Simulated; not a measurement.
# H2Cl (doublet): wB97M-V, B2PLYP, RPA-PBE over a scan of the distance H1–H2 along a hydrogen transfer, 6-31G

Aim: run H2Cl (doublet) with these functionals over a scan of the distance H1–H2 along a hydrogen transfer, and hold them against the top wave-function level at the same points.

The runs use an electronic-structure code, Gaussian basis; 6-31G, all electrons in the functionals, frozen cores in the correlation of double hybrids and RPA.

The runs, in order: wB97M-V, B2PLYP, RPA-PBE, at 0.693 Å; 0.745 Å; 0.790 Å; 0.835 Å; 0.880 Å; 0.926 Å; 0.971 Å; 1.016 Å; 1.061 Å (not every functional at every point).

12 further runs of the same task are left out: 2 for a mislabelled method, 1 that didn't finish, 9 set aside as unsound or not needed.

## Step 1: What is computed

The geometry derives from fragments relaxed apart (PBE0/def2-TZVP) and kept rigid, so it is no stationary point. A hydrogen atom is moved between rigid fragments.

3 atoms, charge 0, spin multiplicity 2.

Atoms are counted from 1 here; the program's logs count them from 0.

Bond lengths: H1–H2 0.745 Å.

No dispersion term is added; wB97M-V holds VV10 nonlocal correlation.

The geometry shown and the zero of energy belong to the point 0.745 Å. The yardstick, FCI, and other wave-function levels (R restricted, U unrestricted, valence and pair active spaces) come from earlier runs.

## Step 2: wB97M-V, 0.745 Å

The input, in.yaml:

```yaml
crystal:
  periodic: [false, false, false]
  atoms:
    - {symbol: H, position_ang: [0.000000, 0.000000, -1.052000]}
    - {symbol: H, position_ang: [0.000000, 0.000000, -0.307000]}
    - {symbol: Cl, position_ang: [0.000000, 0.000000, 1.359000]}
basis:
  gaussian: {orbitals: 6-31G}
magnetization: {spin_polarized: true, initial_magnetization: 1}
hamiltonian: {xc: {name: wB97M-V}}
output: {orbitals: {seedname: orbitals}}
```

Started as:

```bash
$ dft run in.yaml --threads 1 --pin off --events-out ev --progress --plain --max-ram 2393MiB
```

Output (excerpt; [...] marks lines left out):

```text
Functional definition: wB97M-V
  name "wB97M-V"
  cite "Mardirossian & Head-Gordon, J. Chem. Phys. 144, 214110 (2016) doi:10.1063/1.4952647"
  cite "Becke, J. Chem. Phys. 107, 8554 (1997) doi:10.1063/1.475007"
  cite "Vydrov & Van Voorhis, J. Chem. Phys. 133, 244103 (2010) doi:10.1063/1.3521275"
  # Of w^i u^j: cxij and so on, Table III.
[...]
  gx(w, u) = 1 - cx + cx01*u + cx10*w
  gss(w, u) = css00 + css04*u^4 + css10*w + css20*w^2 + css43*w^4*u^3
  gos(w, u) = cos00 + cos10*w + (cos20 + cos21*u)*w^2 + (cos60 + cos61*u)*w^6
[...]
      + integral(e_c_pw_mod_opposite_spin*gos(b97_w_opposite, b97_u_opposite)) + vv10(b, c)
204 factors; integrals over basis functions are off by at most 1.1e-3 eV
70 factors; integrals over basis functions are off by at most 5.4e-6 eV
[...]
mean field -12550.88481561 eV, -461.2365096785 hartree, gradient 2.8e-5 eV, S^2 0.753603; 1 other end points of the search recorded, 0 dependent functions left out
reference -12550.88483670 eV, -461.2365104534 hartree; 10, 9 occupied and 7, 8 virtual orbitals, 204 factors
Total energy: -12550.88483670 eV, -461.2365104534 hartree
```

It took 1.9 s on 1 thread of Arm Neoverse V1, shared host.

From the report: ⟨S²⟩ of the determinant 0.754 (pure doublet: 0.75).

## Step 3: wB97M-V, 0.790 Å

The input, in.yaml:

```yaml
crystal:
  periodic: [false, false, false]
  atoms:
    - {symbol: H, position_ang: [0.000000, 0.000000, -1.067000]}
    - {symbol: H, position_ang: [0.000000, 0.000000, -0.277000]}
    - {symbol: Cl, position_ang: [0.000000, 0.000000, 1.344000]}
basis:
  gaussian: {orbitals: 6-31G}
magnetization: {spin_polarized: true, initial_magnetization: 1}
hamiltonian: {xc: {name: wB97M-V}}
output: {forces: true, orbitals: {seedname: orbitals}}
```

Launched as before.

Output (excerpt; [...] marks lines left out):

```text
Functional definition: wB97M-V
  name "wB97M-V"
  cite "Mardirossian & Head-Gordon, J. Chem. Phys. 144, 214110 (2016) doi:10.1063/1.4952647"
  cite "Becke, J. Chem. Phys. 107, 8554 (1997) doi:10.1063/1.475007"
  cite "Vydrov & Van Voorhis, J. Chem. Phys. 133, 244103 (2010) doi:10.1063/1.3521275"
  # Of w^i u^j: cxij and so on, Table III.
[...]
  gx(w, u) = 1 - cx + cx01*u + cx10*w
  gss(w, u) = css00 + css04*u^4 + css10*w + css20*w^2 + css43*w^4*u^3
  gos(w, u) = cos00 + cos10*w + (cos20 + cos21*u)*w^2 + (cos60 + cos61*u)*w^6
[...]
      + integral(e_c_pw_mod_opposite_spin*gos(b97_w_opposite, b97_u_opposite)) + vv10(b, c)
204 factors; integrals over basis functions are off by at most 9.8e-4 eV
70 factors; integrals over basis functions are off by at most 4.9e-6 eV
[...]
mean field -12550.86684071 eV, -461.2358491130 hartree, gradient 3.4e-5 eV, S^2 0.754726; 1 other end points of the search recorded, 0 dependent functions left out
[...]
reference -12550.86686180 eV, -461.2358498880 hartree; 10, 9 occupied and 7, 8 virtual orbitals, 204 factors
Total energy: -12550.86686180 eV, -461.2358498880 hartree
Atom 0 at     0.000000     0.000000    -1.067000 Å, force     0.000000     0.000000    -0.413656 eV/Å
Atom 1 at     0.000000     0.000000    -0.277000 Å, force     0.000000    -0.000000    -0.863411 eV/Å
Atom 2 at     0.000000     0.000000     1.344000 Å, force    -0.000000    -0.000000     1.277067 eV/Å
Dipole moment:    -0.000000     0.000000    -0.294091 e Å
```

It took 2.3 s on 1 thread of Arm Neoverse V1, shared host.

From the report: ⟨S²⟩ of the determinant 0.755 (pure doublet: 0.75).

From 0.745 Å: +1.7 kJ/mol.

## Step 4: wB97M-V, 0.835 Å

The input, in.yaml:

```yaml
crystal:
  periodic: [false, false, false]
  atoms:
    - {symbol: H, position_ang: [0.000000, 0.000000, -1.082000]}
    - {symbol: H, position_ang: [0.000000, 0.000000, -0.247000]}
    - {symbol: Cl, position_ang: [0.000000, 0.000000, 1.329000]}
basis:
  gaussian: {orbitals: 6-31G}
magnetization: {spin_polarized: true, initial_magnetization: 1}
hamiltonian: {xc: {name: wB97M-V}}
output: {forces: true, orbitals: {seedname: orbitals}}
```

Same command.

Output (excerpt; [...] marks lines left out):

```text
Functional definition: wB97M-V
  name "wB97M-V"
  cite "Mardirossian & Head-Gordon, J. Chem. Phys. 144, 214110 (2016) doi:10.1063/1.4952647"
  cite "Becke, J. Chem. Phys. 107, 8554 (1997) doi:10.1063/1.475007"
  cite "Vydrov & Van Voorhis, J. Chem. Phys. 133, 244103 (2010) doi:10.1063/1.3521275"
  # Of w^i u^j: cxij and so on, Table III.
[...]
  gx(w, u) = 1 - cx + cx01*u + cx10*w
  gss(w, u) = css00 + css04*u^4 + css10*w + css20*w^2 + css43*w^4*u^3
  gos(w, u) = cos00 + cos10*w + (cos20 + cos21*u)*w^2 + (cos60 + cos61*u)*w^6
[...]
      + integral(e_c_pw_mod_opposite_spin*gos(b97_w_opposite, b97_u_opposite)) + vv10(b, c)
204 factors; integrals over basis functions are off by at most 8.9e-4 eV
70 factors; integrals over basis functions are off by at most 4.5e-6 eV
[...]
mean field -12550.81383218 eV, -461.2339010856 hartree, gradient 3.7e-5 eV, S^2 0.755919; 1 other end points of the search recorded, 0 dependent functions left out
[...]
reference -12550.81385326 eV, -461.2339018602 hartree; 10, 9 occupied and 7, 8 virtual orbitals, 204 factors
Total energy: -12550.81385326 eV, -461.2339018602 hartree
Atom 0 at     0.000000     0.000000    -1.082000 Å, force     0.000000     0.000000     0.199391 eV/Å
Atom 1 at     0.000000     0.000000    -0.247000 Å, force    -0.000000    -0.000000    -1.426836 eV/Å
Atom 2 at     0.000000     0.000000     1.329000 Å, force     0.000000    -0.000000     1.227444 eV/Å
Dipole moment:    -0.000000     0.000000    -0.321969 e Å
```

It took 2.3 s on 1 thread of Arm Neoverse V1, shared host.

From the report: ⟨S²⟩ of the determinant 0.756 (pure doublet: 0.75).

From 0.745 Å: +6.8 kJ/mol.

## Step 5: wB97M-V, 0.880 Å

The input, in.yaml:

```yaml
crystal:
  periodic: [false, false, false]
  atoms:
    - {symbol: H, position_ang: [0.000000, 0.000000, -1.097000]}
    - {symbol: H, position_ang: [0.000000, 0.000000, -0.217000]}
    - {symbol: Cl, position_ang: [0.000000, 0.000000, 1.314000]}
basis:
  gaussian: {orbitals: 6-31G}
magnetization: {spin_polarized: true, initial_magnetization: 1}
hamiltonian: {xc: {name: wB97M-V}}
output: {orbitals: {seedname: orbitals}}
```

Launched as before.

Output (excerpt; [...] marks lines left out):

```text
Functional definition: wB97M-V
  name "wB97M-V"
  cite "Mardirossian & Head-Gordon, J. Chem. Phys. 144, 214110 (2016) doi:10.1063/1.4952647"
  cite "Becke, J. Chem. Phys. 107, 8554 (1997) doi:10.1063/1.475007"
  cite "Vydrov & Van Voorhis, J. Chem. Phys. 133, 244103 (2010) doi:10.1063/1.3521275"
  # Of w^i u^j: cxij and so on, Table III.
[...]
  gx(w, u) = 1 - cx + cx01*u + cx10*w
  gss(w, u) = css00 + css04*u^4 + css10*w + css20*w^2 + css43*w^4*u^3
  gos(w, u) = cos00 + cos10*w + (cos20 + cos21*u)*w^2 + (cos60 + cos61*u)*w^6
[...]
      + integral(e_c_pw_mod_opposite_spin*gos(b97_w_opposite, b97_u_opposite)) + vv10(b, c)
204 factors; integrals over basis functions are off by at most 8.1e-4 eV
70 factors; integrals over basis functions are off by at most 4.2e-6 eV
[...]
mean field -12550.74350869 eV, -461.2313167447 hartree, gradient 3.9e-5 eV, S^2 0.756948; 1 other end points of the search recorded, 0 dependent functions left out
reference -12550.74352975 eV, -461.2313175189 hartree; 10, 9 occupied and 7, 8 virtual orbitals, 204 factors
Total energy: -12550.74352975 eV, -461.2313175189 hartree
```

Run time: 2 s. Hardware: 1 thread of Arm Neoverse V1, shared host.

From the report: ⟨S²⟩ of the determinant 0.757 (pure doublet: 0.75).

From 0.745 Å: +13.6 kJ/mol.

## Step 6: wB97M-V, 0.926 Å

The input, in.yaml:

```yaml
crystal:
  periodic: [false, false, false]
  atoms:
    - {symbol: H, position_ang: [0.000000, 0.000000, -1.112333]}
    - {symbol: H, position_ang: [0.000000, 0.000000, -0.186333]}
    - {symbol: Cl, position_ang: [0.000000, 0.000000, 1.298667]}
basis:
  gaussian: {orbitals: 6-31G}
magnetization: {spin_polarized: true, initial_magnetization: 1}
hamiltonian: {xc: {name: wB97M-V}}
output: {orbitals: {seedname: orbitals}}
```

Launched as before.

Output (excerpt; [...] marks lines left out):

```text
Functional definition: wB97M-V
  name "wB97M-V"
  cite "Mardirossian & Head-Gordon, J. Chem. Phys. 144, 214110 (2016) doi:10.1063/1.4952647"
  cite "Becke, J. Chem. Phys. 107, 8554 (1997) doi:10.1063/1.475007"
  cite "Vydrov & Van Voorhis, J. Chem. Phys. 133, 244103 (2010) doi:10.1063/1.3521275"
  # Of w^i u^j: cxij and so on, Table III.
[...]
  gx(w, u) = 1 - cx + cx01*u + cx10*w
  gss(w, u) = css00 + css04*u^4 + css10*w + css20*w^2 + css43*w^4*u^3
  gos(w, u) = cos00 + cos10*w + (cos20 + cos21*u)*w^2 + (cos60 + cos61*u)*w^6
[...]
      + integral(e_c_pw_mod_opposite_spin*gos(b97_w_opposite, b97_u_opposite)) + vv10(b, c)
204 factors; integrals over basis functions are off by at most 7.3e-4 eV
70 factors; integrals over basis functions are off by at most 3.9e-6 eV
[...]
mean field -12550.66678019 eV, -461.2284970245 hartree, gradient 4.8e-5 eV, S^2 0.757530; 0 other end points of the search recorded, 0 dependent functions left out
reference -12550.66680126 eV, -461.2284977989 hartree; 10, 9 occupied and 7, 8 virtual orbitals, 204 factors
Total energy: -12550.66680126 eV, -461.2284977989 hartree
```

Wall time 2 s (1 thread of Arm Neoverse V1, shared host).

From the report: ⟨S²⟩ of the determinant 0.758 (pure doublet: 0.75).

From 0.745 Å: +21.0 kJ/mol.

## Step 7: B2PLYP, 0.745 Å

The input, in.yaml:

```yaml
crystal:
  periodic: [false, false, false]
  atoms:
    - {symbol: H, position_ang: [0.000000, 0.000000, -1.052000]}
    - {symbol: H, position_ang: [0.000000, 0.000000, -0.307000]}
    - {symbol: Cl, position_ang: [0.000000, 0.000000, 1.359000]}
basis:
  gaussian: {orbitals: 6-31G}
magnetization: {spin_polarized: true, initial_magnetization: 1}
hamiltonian: {xc: {name: B2PLYP}}
correlation: {electrons: outside_noble_gas}
```

Same command.

Output (excerpt; [...] marks lines left out):

```text
Functional definition: B2PLYP
  name "B2PLYP"
  cite "Grimme, J. Chem. Phys. 124, 034108 (2006) doi:10.1063/1.2148954"
  cite "Becke, Phys. Rev. A 38, 3098 (1988) doi:10.1103/PhysRevA.38.3098"
  cite "Lee, Yang & Parr, Phys. Rev. B 37, 785 (1988) doi:10.1103/PhysRevB.37.785"
[...]
204 factors; integrals over basis functions are off by at most 1.1e-3 eV
[...]
mean field -12546.44279464 eV, -461.0732684186 hartree, gradient 3.7e-6 eV, S^2 0.757909; 2 other end points of the search recorded, 0 dependent functions left out
5 core orbitals not correlated: weight in the atoms' cores, before any rotation towards them, 1.000 or more for the frozen orbitals, at most 0.000 for the correlated occupied ones
reference -12546.44288679 eV, -461.0732718050 hartree; 5, 4 occupied and 7, 8 virtual orbitals, 204 factors
second order -1.59686054 eV of doubles, -0.00000000 eV of singles
Total energy: -12546.87403914 eV, -461.0891163615 hartree
```

It took 0.45 s on 1 thread of Arm Neoverse V1, shared host.

From the report: ⟨S²⟩ of the determinant 0.758 (pure doublet: 0.75).

## Step 8: B2PLYP, 0.790 Å

The input, in.yaml:

```yaml
crystal:
  periodic: [false, false, false]
  atoms:
    - {symbol: H, position_ang: [0.000000, 0.000000, -1.067000]}
    - {symbol: H, position_ang: [0.000000, 0.000000, -0.277000]}
    - {symbol: Cl, position_ang: [0.000000, 0.000000, 1.344000]}
basis:
  gaussian: {orbitals: 6-31G}
magnetization: {spin_polarized: true, initial_magnetization: 1}
hamiltonian: {xc: {name: B2PLYP}}
correlation: {electrons: outside_noble_gas}
```

The command is unchanged.

Output (excerpt; [...] marks lines left out):

```text
Functional definition: B2PLYP
  name "B2PLYP"
  cite "Grimme, J. Chem. Phys. 124, 034108 (2006) doi:10.1063/1.2148954"
  cite "Becke, Phys. Rev. A 38, 3098 (1988) doi:10.1103/PhysRevA.38.3098"
  cite "Lee, Yang & Parr, Phys. Rev. B 37, 785 (1988) doi:10.1103/PhysRevB.37.785"
[...]
204 factors; integrals over basis functions are off by at most 9.8e-4 eV
[...]
mean field -12546.40608638 eV, -461.0719194151 hartree, gradient 4.0e-6 eV, S^2 0.760527; 2 other end points of the search recorded, 0 dependent functions left out
5 core orbitals not correlated: weight in the atoms' cores, before any rotation towards them, 1.000 or more for the frozen orbitals, at most 0.000 for the correlated occupied ones
reference -12546.40617980 eV, -461.0719228479 hartree; 5, 4 occupied and 7, 8 virtual orbitals, 204 factors
second order -1.63690921 eV of doubles, -0.00000000 eV of singles
Total energy: -12546.84814528 eV, -461.0881647800 hartree
```

It took 0.45 s on 1 thread of Arm Neoverse V1, shared host.

From the report: ⟨S²⟩ of the determinant 0.761 (pure doublet: 0.75).

From 0.745 Å: +2.5 kJ/mol.

(Part 1 of 2 ends here.)
